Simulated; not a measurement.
# HCl with CH₂F₂: superposition error and deformation, part 3 of 3

Gaussian basis. The steps go on from the part before.

### 25 B97M-V/def2-TZVPPD

The inputs:

free-a/in.yaml

```yaml
crystal:
  periodic: [false, false, false]
  atoms:
    - {symbol: Cl, position_ang: [0.113539, -0.640558, -2.733256]}
    - {symbol: H, position_ang: [0.184397, 0.335018, -1.909423]}
basis:
  gaussian: {orbitals: "def2-TZVPPD.json"}
hamiltonian: {xc: {name: B97M-V}}
```

free-b/in.yaml

```yaml
crystal:
  periodic: [false, false, false]
  atoms:
    - {symbol: F, position_ang: [0.340795, 0.987602, 0.093888]}
    - {symbol: C, position_ang: [-0.016092, 0.005978, 0.951488]}
    - {symbol: F, position_ang: [-1.301417, 0.201100, 1.320537]}
    - {symbol: H, position_ang: [0.060252, -0.955932, 0.436759]}
    - {symbol: H, position_ang: [0.618525, 0.066791, 1.840106]}
basis:
  gaussian: {orbitals: "def2-TZVPPD.json"}
hamiltonian: {xc: {name: B97M-V}}
```

One command serves all of them, each in its own folder.

On the command line:

```bash
dft run in.yaml --threads 4 --pin off --events-out ev --progress --plain --max-ram 9574MiB
```

Output in free-a, cut to the lines that bear on the results:

```text
Functional definition: B97M-V
  name "B97M-V"
  cite "Mardirossian & Head-Gordon, J. Chem. Phys. 142, 074111 (2015) doi:10.1063/1.4907719"
  cite "Becke, J. Chem. Phys. 107, 8554 (1997) doi:10.1063/1.475007"
  cite "Vydrov & Van Voorhis, J. Chem. Phys. 133, 244103 (2010) doi:10.1063/1.3521275"
  # Of w^i u^j: cxij and so on, Table III.
[...]
  gx(w, u) = cx00 + cx01*u + cx02*u^2 + (cx10 + cx11*u)*w
[...]
  gos(w, u) = cos00 + cos01*u + cos03*u^3 + cos10*w + cos32*w^3*u^2
[...]
      + integral(e_c_pw_mod_opposite_spin*gos(b97_w_opposite, b97_u_opposite)) + vv10(b, c)
383 factors; their error is unknown
[...]
mean field -12536.26402449 eV, -460.6992055150 hartree, gradient 3.8e-5 eV, S^2 0.000000; 0 other end points of the search recorded, 0 dependent functions left out
reference -12536.26409555 eV, -460.6992081266 hartree; 9, 9 occupied and 59, 59 virtual orbitals, 383 factors
Total energy: -12536.26409555 eV, -460.6992081266 hartree
```

Log of free-b, cut to the lines that bear on the results:

```text
[... 5 set-up lines as earlier in the session ...]
  # Of w^i u^j: cxij and so on, Table III.
[...]
  gx(w, u) = cx00 + cx01*u + cx02*u^2 + (cx10 + cx11*u)*w
[...]
  gos(w, u) = cos00 + cos01*u + cos03*u^3 + cos10*w + cos32*w^3*u^2
[...]
      + integral(e_c_pw_mod_opposite_spin*gos(b97_w_opposite, b97_u_opposite)) + vv10(b, c)
686 factors; their error is unknown
[...]
mean field -6504.04522119 eV, -239.0192532785 hartree, gradient 3.4e-5 eV, S^2 0.000000; 0 other end points of the search recorded, 0 dependent functions left out
reference -6504.04528703 eV, -239.0192556982 hartree; 13, 13 occupied and 138, 138 virtual orbitals, 686 factors
Total energy: -6504.04528703 eV, -239.0192556982 hartree
```

Wall times: 0.55 s (free-a), 1.9 s (free-b) on 4 threads of Arm Neoverse V2, shared host.

### 26 HSE06-D4/def2-TZVPPD

Each input of step 25 (free-a, free-b) changes in the same lines:

```diff
-hamiltonian: {xc: {name: B97M-V}}
+hamiltonian: {xc: hse06, dispersion: d4}
```

One command serves all of them, each in its own folder.

On the command line:

```bash
dft run in.yaml --threads 4 --pin off --events-out ev --progress --plain --max-ram 9574MiB
```

Log of free-a, cut to the lines that bear on the results:

```text
[... 6 set-up lines as earlier in the session ...]
[...]
393 factors; their error is unknown
31 factors; integrals over basis functions are off by at most 1.5e-4 eV
[...]
mean field -12535.16317555 eV, -460.6587500628 hartree, gradient 8.4e-5 eV, S^2 0.000000; 0 other end points of the search recorded, 0 dependent functions left out
reference -12535.16322247 eV, -460.6587517870 hartree; 9, 9 occupied and 59, 59 virtual orbitals, 393 factors
Total energy: -12535.16739564 eV, -460.6589051481 hartree
```

Output in free-b, cut to the lines that bear on the results:

```text
[... 6 set-up lines as earlier in the session ...]
[...]
686 factors; their error is unknown
58 factors; integrals over basis functions are off by at most 6.7e-6 eV
[...]
mean field -6499.35217309 eV, -238.8467869421 hartree, gradient 8.5e-5 eV, S^2 0.000000; 0 other end points of the search recorded, 0 dependent functions left out
reference -6499.35221886 eV, -238.8467886241 hartree; 13, 13 occupied and 138, 138 virtual orbitals, 686 factors
Total energy: -6499.37906388 eV, -238.8477751603 hartree
```

Wall times: 0.3 s (free-a), 0.7 s (free-b) on 4 threads of Arm Neoverse V2, shared host.

### 27 CCSD(T)/def2-TZVPPD

Each input of step 26 (free-a, free-b) changes in the same lines:

```diff
-hamiltonian: {xc: hse06, dispersion: d4}
+correlation: {method: ccsd_t}
```

The same command starts each run, in its folder.

On the command line:

```bash
dft run in.yaml --threads 4 --pin off --events-out ev --progress --plain --max-ram 9574MiB
```

Log of free-a, cut to the lines that bear on the results:

```text
[... 4 set-up lines as earlier in the session ...]
[...]
386 factors; integrals over basis functions are off by at most 1.1e-3 eV
[...]
mean field -12519.95659624 eV, -460.0999185805 hartree, gradient 2.5e-6 eV, S^2 0.000000; 0 other end points of the search recorded, 0 dependent functions left out
5 core orbitals not correlated: weight in the atoms' cores, before any rotation towards them, 1.000 or more for the frozen orbitals, at most 0.000 for the correlated occupied ones
reference -12519.95659624 eV, -460.0999185805 hartree; 4, 4 occupied and 59, 59 virtual orbitals, 386 factors
second order -5.58050523 eV of doubles, -0.00000000 eV of singles
cycle   1  -5.99498670 eV  change   -4.1e-1 eV  update   3.9e-2
[...]
cycle   8  -6.13749445 eV  change    7.9e-7 eV  update   3.3e-6
perturbative correction -0.22600284 eV, -0.0083054512 hartree
Total energy: -12526.32009353 eV, -460.3337727926 hartree
```

Log of free-b, cut to the lines that bear on the results:

```text
[... 4 set-up lines as earlier in the session ...]
[...]
931 factors; integrals over basis functions are off by at most 9.4e-4 eV
[...]
mean field -6476.57694923 eV, -238.0098129028 hartree, gradient 1.2e-6 eV, S^2 0.000000; 0 other end points of the search recorded, 0 dependent functions left out
3 core orbitals not correlated: weight in the atoms' cores, before any rotation towards them, 1.000 or more for the frozen orbitals, at most 0.000 for the correlated occupied ones
reference -6476.57694923 eV, -238.0098129028 hartree; 10, 10 occupied and 138, 138 virtual orbitals, 931 factors
second order -18.33166532 eV of doubles, -0.00000000 eV of singles
cycle   1  -18.20083518 eV  change    1.3e-1 eV  update   8.4e-2
[...]
cycle   9  -18.64754500 eV  change   -4.2e-6 eV  update   1.1e-5
perturbative correction -0.57290663 eV, -0.0210539302 hartree
Total energy: -6495.79740086 eV, -238.7161514720 hartree
```

Wall times: 0.55 s (free-a), 8.5 s (free-b) on 4 threads of Arm Neoverse V2, shared host; peak memory 1.1 GiB.

### 28 The split

```tsv
method	interaction with counterpoise (kcal/mol)	without	superposition error	deformation	binding energy
PBE-D4	-2.74	-2.84	0.09	-0.06	-2.80
revPBE-D4	-2.19	-2.29	0.09	-0.09	-2.28
BLYP-D4	-2.40	-2.49	0.10	-0.12	-2.52
r2SCAN-D4	-2.75	-2.82	0.07	0.01	-2.74
B97M-V	-2.71	-2.78	0.07	0.07	-2.64
PBE0-D4	-2.65	-2.72	0.08	0.07	-2.57
B3LYP-D4	-2.59	-2.67	0.08	0.00	-2.59
HSE06-D4	-2.64	-2.72	0.08	0.07	-2.57
wB97X-V	-2.60	-2.68	0.08	0.03	-2.57
wB97M-V	-2.55	-2.61	0.07	0.03	-2.52
B2PLYP	-1.96	-2.17	0.21	0.02	-1.94
Hartree-Fock	-0.88	-0.94	0.06	0.22	-0.66
MP2	-2.38	-2.91	0.52	0.05	-2.33
CCSD	-2.01	-2.50	0.49	0.08	-1.94
CCSD(T)	-2.26	-2.81	0.55	0.04	-2.22
```

### 29 Outcome

What follows sums up all 3 parts.

| quantity | value |
| --- | --- |
| interaction, CCSD(T) | -2.26 kcal/mol |
| superposition error | 0.55 kcal/mol |
| deformation | 0.04 kcal/mol |
| binding energy | -2.22 kcal/mol |

What this shows: In this basis the superposition error is 0.55 kcal/mol for CCSD(T) and 0.08 kcal/mol on average for the plain functionals: correlated methods borrow far more, since they need many more functions to converge. Deformation takes back 2 % of the interaction. The free shapes are PBE0-D4 minima, so other methods can show a small negative deformation energy.
